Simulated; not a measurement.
# C₂H₃FO₂: single points with varied inputs, part 2 of 2

Gaussian basis; the settings change from run to run.

**7. revPBE/STO-3G**

Options: the search for lower states set to off.

Contents of in.yaml:

```yaml
crystal:
  periodic: [false, false, false]
  atoms:
    - {symbol: O, position_ang: [0.561351, -0.695607, 1.563357]}
    - {symbol: C, position_ang: [0.375745, 0.425182, 1.190687]}
    - {symbol: O, position_ang: [-0.041530, 0.770526, -0.028021]}
    - {symbol: C, position_ang: [-0.266115, -0.310093, -0.912333]}
    - {symbol: F, position_ang: [-0.658794, 0.244782, -2.077600]}
    - {symbol: H, position_ang: [0.521610, 1.329725, 1.796698]}
    - {symbol: H, position_ang: [0.659924, -0.869120, -1.063806]}
    - {symbol: H, position_ang: [-1.059992, -0.952496, -0.524682]}
basis:
  gaussian: {orbitals: STO-3G}
hamiltonian: {xc: {name: revPBE}}
scf: {lower_state_search: off}
output: {forces: true}
```

Started as:

```sh
$ dft run in.yaml --threads 2 --pin off --events-out ev --progress --plain --max-ram 4352MiB
```

What it wrote:

```text
Functional definition: revPBE
  name "revPBE"
  cite "Zhang & Yang, Phys. Rev. Lett. 80, 890 (1998) doi:10.1103/PhysRevLett.80.890"
  cite "Perdew, Burke & Ernzerhof, Phys. Rev. Lett. 77, 3865 (1996) doi:10.1103/PhysRevLett.77.3865"
  parameter kappa = 1.245
  parameter beta = 0.06672455060314922
  exchange = pbe_x(kappa = kappa, mu = beta*pi^2/3)
  correlation = pbe_c(beta = beta)
these checks for a lower state are left out or cut short: stability, starts, cluster_reference, orbital_swaps, neighbouring_geometries, increment
410 factors; integrals over basis functions are off by at most 2.7e-5 eV
mean field evaluation 1: about -8806.0162 eV, gradient 3.0e1 eV
mean field evaluation 2: about -8789.6400 eV, gradient 8.9e1 eV
mean field evaluation 4: about -8808.5983 eV, gradient 4.1e0 eV
mean field evaluation 8: about -8808.5462 eV, gradient 6.1e-2 eV
mean field evaluation 16: about -8808.5462 eV, gradient 2.5e-6 eV
mean field -8808.54617172 eV, -323.7081011638 hartree, gradient 2.5e-6 eV, S^2 0.000000; 0 other end points of the search recorded, 0 dependent functions left out
the calculation of the forces begins
reference -8808.54619164 eV, -323.7081018958 hartree; 20, 20 occupied and 8, 8 virtual orbitals, 410 factors
Total energy: -8808.54619164 eV, -323.7081018958 hartree
Atom 0 at     0.561351    -0.695607     1.563357 Å, force     1.160400    -6.604840     2.397657 eV/Å
Atom 1 at     0.375745     0.425182     1.190687 Å, force     0.360123     3.299674     1.683084 eV/Å
Atom 2 at    -0.041530     0.770526    -0.028021 Å, force    -0.929939     4.757501    -1.988308 eV/Å
Atom 3 at    -0.266115    -0.310093    -0.912333 Å, force    -0.170158    -1.487755    -0.772286 eV/Å
Atom 4 at    -0.658794     0.244782    -2.077600 Å, force    -0.926489     1.255592    -2.760258 eV/Å
Atom 5 at     0.521610     1.329725     1.796698 Å, force     0.083149     1.433446     0.506161 eV/Å
Atom 6 at     0.659924    -0.869120    -1.063806 Å, force     1.439758    -1.267923     0.082251 eV/Å
Atom 7 at    -1.059992    -0.952496    -0.524682 Å, force    -1.016845    -1.385696     0.851699 eV/Å
Dipole moment:    -0.048332     0.025555    -0.140160 e Å
Checks for a lower state left out: stability, starts, cluster_reference, orbital_swaps, neighbouring_geometries, increment
```

It took 0.5 s on 2 threads of Arm Neoverse V1, shared host.

Largest force 7.122 eV/Å, dipole 0.72 D.

**8. B2PLYP/cc-pVTZ**

Set apart from the defaults: multiplicity 3, high accuracy.

Changes to in.yaml since step 7:

```diff
@@ -12,5 +12,5 @@
 basis:
-  gaussian: {orbitals: STO-3G}
-hamiltonian: {xc: {name: revPBE}}
-scf: {lower_state_search: off}
-output: {forces: true}
+  gaussian: {orbitals: cc-pVTZ}
+magnetization: {spin_polarized: true, initial_magnetization: 2}
+hamiltonian: {xc: {name: B2PLYP}}
+accuracy: high
```

The command is unchanged.

What it wrote:

```text
Functional definition: B2PLYP
  name "B2PLYP"
  cite "Grimme, J. Chem. Phys. 124, 034108 (2006) doi:10.1063/1.2148954"
  cite "Becke, Phys. Rev. A 38, 3098 (1988) doi:10.1103/PhysRevA.38.3098"
  cite "Lee, Yang & Parr, Phys. Rev. B 37, 785 (1988) doi:10.1103/PhysRevB.37.785"
  parameter a = 0.53
  parameter c = 0.27
  exchange = (1 - a)*b88_x + a*exact_x
  correlation = (1 - c)*lyp_c + c*(mp2_os + mp2_ss)
3458 factors; integrals over basis functions are off by at most 3.0e-9 eV
mean field evaluation 1: about -8908.2284 eV, gradient 3.7e1 eV
mean field evaluation 2: about -8908.4124 eV, gradient 3.7e1 eV
mean field evaluation 4: about -8913.1684 eV, gradient 1.8e1 eV
mean field evaluation 8: about -8916.1905 eV, gradient 3.2e0 eV
mean field evaluation 16: about -8916.8134 eV, gradient 2.4e0 eV
mean field evaluation 32: about -8916.3236 eV, gradient 6.4e0 eV
mean field -8916.95116297 eV, -327.6919111125 hartree, gradient 2.4e-8 eV, S^2 2.010478; 3 other end points of the search recorded, 0 dependent functions left out
5 core orbitals not correlated: weight in the atoms' cores, before any rotation towards them, 1.000 or more for the frozen orbitals, at most 0.000 for the correlated occupied ones
reference -8916.95118541 eV, -327.6919119371 hartree; 16, 14 occupied and 171, 173 virtual orbitals, 3458 factors
second order -31.96687617 eV of doubles, -0.00000000 eV of singles
Total energy: -8925.58224197 eV, -328.0090974156 hartree
```

Wall time 43 s (2 threads of Arm Neoverse V1, shared host); peak memory 1.2 GiB.

⟨S²⟩ 2.010.

**9. B2PLYP/cc-pVTZ-DK**

Set apart from the defaults: charge -1, multiplicity 2.

Changes to in.yaml since step 8:

```diff
@@ -12,5 +12,6 @@
 basis:
-  gaussian: {orbitals: cc-pVTZ}
-magnetization: {spin_polarized: true, initial_magnetization: 2}
+  gaussian: {orbitals: cc-pVTZ-DK}
+total_charge: -1
+magnetization: {spin_polarized: true, initial_magnetization: 1}
 hamiltonian: {xc: {name: B2PLYP}}
-accuracy: high
+output: {forces: true}
```

The command is unchanged.

What it wrote:

```text
Functional definition: B2PLYP
  name "B2PLYP"
  cite "Grimme, J. Chem. Phys. 124, 034108 (2006) doi:10.1063/1.2148954"
  cite "Becke, Phys. Rev. A 38, 3098 (1988) doi:10.1103/PhysRevA.38.3098"
  cite "Lee, Yang & Parr, Phys. Rev. B 37, 785 (1988) doi:10.1103/PhysRevB.37.785"
  parameter a = 0.53
  parameter c = 0.27
  exchange = (1 - a)*b88_x + a*exact_x
  correlation = (1 - c)*lyp_c + c*(mp2_os + mp2_ss)
1149 factors; integrals over basis functions are off by at most 1.1e-3 eV
mean field evaluation 1: about -8922.6471 eV, gradient 2.7e1 eV
mean field evaluation 2: about -8922.8239 eV, gradient 2.7e1 eV
mean field evaluation 4: about -8925.5620 eV, gradient 3.5e0 eV
mean field evaluation 8: about -8925.6142 eV, gradient 4.7e-1 eV
mean field evaluation 16: about -8925.6162 eV, gradient 1.8e-3 eV
mean field evaluation 32: about -8925.4158 eV, gradient 1.2e0 eV
mean field -8925.61621397 eV, -328.0103458636 hartree, gradient 8.2e-6 eV, S^2 0.757688; 5 other end points of the search recorded, 0 dependent functions left out
5 core orbitals not correlated: weight in the atoms' cores, before any rotation towards them, 1.000 or more for the frozen orbitals, at most 0.000 for the correlated occupied ones
reference -8925.61634544 eV, -328.0103506947 hartree; 16, 15 occupied and 171, 172 virtual orbitals, 1149 factors
second order -34.05468557 eV of doubles, -0.00000000 eV of singles
the calculation of the forces begins
Total energy: -8934.81111054 eV, -328.3482520799 hartree
Relativity: scalar
Atom 0 at     0.561351    -0.695607     1.563357 Å, force     1.080566    -7.241553     1.996501 eV/Å
Atom 1 at     0.375745     0.425182     1.190687 Å, force     0.441859     5.949695     2.480254 eV/Å
Atom 2 at    -0.041530     0.770526    -0.028021 Å, force    -1.682097     0.156650    -5.201312 eV/Å
Atom 3 at    -0.266115    -0.310093    -0.912333 Å, force     0.734301     1.101534     2.453289 eV/Å
Atom 4 at    -0.658794     0.244782    -2.077600 Å, force    -0.434581     0.331038    -1.314008 eV/Å
Atom 5 at     0.521610     1.329725     1.796698 Å, force    -0.057973     0.109976    -0.165417 eV/Å
Atom 6 at     0.659924    -0.869120    -1.063806 Å, force    -0.002274    -0.194770    -0.130138 eV/Å
Atom 7 at    -1.059992    -0.952496    -0.524682 Å, force    -0.079802    -0.212570    -0.119169 eV/Å
Dipole moment:    -0.305370    -0.012829    -0.954468 e Å
```

Wall time 38 s (2 threads of Arm Neoverse V1, shared host); peak memory 0.95 GiB.

Largest force 7.589 eV/Å, ⟨S²⟩ 0.758.

**10. PBE0-DH/6-31++G****

This run has atoms shaken by 0.15 Å.

Contents of in.yaml:

```yaml
crystal:
  periodic: [false, false, false]
  atoms:
    - {symbol: O, position_ang: [0.779437, -0.606596, 1.416814]}
    - {symbol: C, position_ang: [0.304610, 0.493381, 1.209566]}
    - {symbol: O, position_ang: [-0.346275, 0.448314, -0.021376]}
    - {symbol: C, position_ang: [-0.412593, -0.459480, -1.153650]}
    - {symbol: F, position_ang: [-0.413665, 0.199723, -2.106243]}
    - {symbol: H, position_ang: [0.715104, 1.525188, 1.604636]}
    - {symbol: H, position_ang: [0.637843, -0.965538, -1.062049]}
    - {symbol: H, position_ang: [-1.125368, -1.007262, -0.525516]}
basis:
  gaussian: {orbitals: "6-31++G**"}
hamiltonian: {xc: {name: PBE0-DH}}
output: {forces: true}
```

The command is unchanged.

What it wrote:

```text
Functional definition: PBE0-DH
  name "PBE0-DH"
  cite "Brémond & Adamo, J. Chem. Phys. 135, 024106 (2011) doi:10.1063/1.3604569"
  cite "Perdew, Burke & Ernzerhof, Phys. Rev. Lett. 77, 3865 (1996) doi:10.1103/PhysRevLett.77.3865"
  parameter a = 1/2
  parameter c = 1/8
  exchange = (1 - a)*pbe_x + a*exact_x
  correlation = (1 - c)*pbe_c + c*(mp2_os + mp2_ss)
990 factors; integrals over basis functions are off by at most 9.7e-4 eV
mean field evaluation 1: about -8911.2775 eV, gradient 5.2e1 eV
mean field evaluation 2: about -8911.7767 eV, gradient 5.2e1 eV
mean field evaluation 4: about -8916.3640 eV, gradient 7.4e0 eV
mean field evaluation 8: about -8916.4850 eV, gradient 9.7e-1 eV
mean field evaluation 16: about -8916.4869 eV, gradient 5.6e-4 eV
mean field -8916.48694357 eV, -327.6748513644 hartree, gradient 7.3e-7 eV, S^2 0.000000; 0 other end points of the search recorded, 0 dependent functions left out
5 core orbitals not correlated: weight in the atoms' cores, before any rotation towards them, 1.000 or more for the frozen orbitals, at most 0.000 for the correlated occupied ones
reference -8916.48697986 eV, -327.6748526981 hartree; 15, 15 occupied and 93, 93 virtual orbitals, 990 factors
second order -27.51131793 eV of doubles, -0.00000000 eV of singles
the calculation of the forces begins
Total energy: -8919.92589460 eV, -327.8012304838 hartree
Atom 0 at     0.779437    -0.606596     1.416814 Å, force     0.482194     0.855993     2.969044 eV/Å
Atom 1 at     0.304610     0.493381     1.209566 Å, force     1.996994    -2.695773    -4.946843 eV/Å
Atom 2 at    -0.346275     0.448314    -0.021376 Å, force    -0.501510     6.237982     2.556233 eV/Å
Atom 3 at    -0.412593    -0.459480    -1.153650 Å, force     5.540185    -7.770923    14.088811 eV/Å
Atom 4 at    -0.413665     0.199723    -2.106243 Å, force    -2.274220     6.665832   -10.971162 eV/Å
Atom 5 at     0.715104     1.525188     1.604636 Å, force    -1.849778    -1.926275    -0.587651 eV/Å
Atom 6 at     0.637843    -0.965538    -1.062049 Å, force    -1.874812    -0.174870    -0.224744 eV/Å
Atom 7 at    -1.125368    -1.007262    -0.525516 Å, force    -1.519053    -1.191965    -2.883687 eV/Å
Dipole moment:    -0.109820     0.198299    -0.135407 e Å
```

It took 8 s on 2 threads of Arm Neoverse V1, shared host.

Largest force 17.017 eV/Å, dipole 1.27 D.

**11. The runs in one table**

| level | charge | multiplicity | geometry | functions | energy (eV) | time |
| --- | --- | --- | --- | --- | --- | --- |
| r2SCAN0/def2-mTZVP | 0 | 1 | relaxed | 114 | -8931.223 | 3.7 s |
| PBEsol/def2-TZVP | 0 | 1 | scaled | 173 | -8895.312 | 0.95 s |
| wB97X/6-31G* | 0 | 1 | relaxed | 81 | -8931.190 | 3 s |
| B97/def2-mTZVPP | 0 | 3 | relaxed | 125 | -8928.543 | 14 s |
| wB97X/cc-pVTZ | 0 | 1 | scaled | 192 | -8932.565 | 8 s |
| revPBE/STO-3G | 0 | 1 | relaxed | 28 | -8808.546 | 0.5 s |
| B2PLYP/cc-pVTZ | 0 | 3 | relaxed | 192 | -8925.582 | 43 s |
| B2PLYP/cc-pVTZ-DK | -1 | 2 | relaxed | 192 | -8934.811 | 38 s |
| PBE0-DH/6-31++G** | 0 | 1 | shaken | 113 | -8919.926 | 8 s |

**12. Outcome**

What follows sums up all 2 parts.

| quantity | value |
| --- | --- |
| runs | 9 |
| quickest | revPBE/STO-3G, 0.5 s |
| slowest | B2PLYP/cc-pVTZ, 43 s |
| spread of total energies, same state and geometry | 122.7 eV |
| dipole, same state and geometry | 0.45 to 0.72 D |

In words: B2PLYP/cc-pVTZ took 86 times as long as revPBE/STO-3G. The jobs differ in tasks and options as well as level. The totals spread over 123 eV; they can't be compared across methods or bases. At the PBE0-D4/def2-TZVP geometry and in the same state, runs without warnings or point charges leave forces up to 7.12 eV/Å (revPBE/STO-3G), against 17.0 eV/Å where the atoms were moved.
